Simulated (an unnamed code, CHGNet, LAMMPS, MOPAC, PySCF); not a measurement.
# Lattice parameter a of diamond-structure Ge: levels of theory against measurement

Reference value: 5.644 Å (measured, static lattice: zero-point anharmonic expansion removed; as tabulated in Mejia-Rodriguez and Trickey (2018), arXiv:1807.09216).

```tsv
level (code)	value (Å)	error (%)
Tersoff Ge.tersoff (a germanene fit) (LAMMPS)	5.553	-1.61
PM6 semi-empirical Hartree-Fock (MOPAC)	5.644	0.00
CHGNet-r²SCAN	5.682	+0.67
LDA (unnamed code)	5.621	-0.41
PBE (unnamed code)	5.761	+2.07
PBE-D4 (unnamed code)	5.694	+0.89
r²SCAN (unnamed code)	5.675	+0.55
PBE0 (unnamed code)	5.678	+0.60
Hartree–Fock (unnamed code)	5.735	+1.61
MP2 (PySCF)	5.659 ± 0.02	+0.27
CCSD (PySCF)	5.666 ± 0.02	+0.39
CCSD(T) (PySCF)	5.684 ± 0.02	+0.71
```

Once the reference is moved by up to 0.10 % (a margin picked here for doubts on the reference and the settings) and values within 0.10 % count as equal, the nearest can be PM6 semi-empirical Hartree-Fock (MOPAC) (0.00 %) or MP2 (+0.27 %). Among them PBE (+2.07 %) misses by most. Within 1 %: PM6 semi-empirical Hartree-Fock (MOPAC), CHGNet-r²SCAN, LDA, PBE-D4, r²SCAN, PBE0, MP2, CCSD, CCSD(T).

A ± on a computed value is a rough bar: the spread of its extrapolation, a floor set from checks against published values, or a statistical error. PM6 semi-empirical Hartree-Fock (MOPAC): the method was fitted mainly to molecules. PM6 semi-empirical Hartree-Fock (MOPAC): the run uses a supercell at the zone centre in place of a k mesh. Cutoffs and k meshes differ between the levels. The unnamed code's density-functional and Hartree–Fock values are scalar-relativistic unless marked +SOC, with PAW data made under PBE.

Empirical potentials (Tersoff Ge.tersoff (a germanene fit)) are fitted to chosen data: where that held the value shown, agreement is built in, and what lay outside the fit can be far off. Machine-learned potentials (CHGNet-r²SCAN) are trained on DFT data: a solid inside that data is no test of them.

Differences are worked out from the printed values.

The unnamed code is a program for electronic structure.
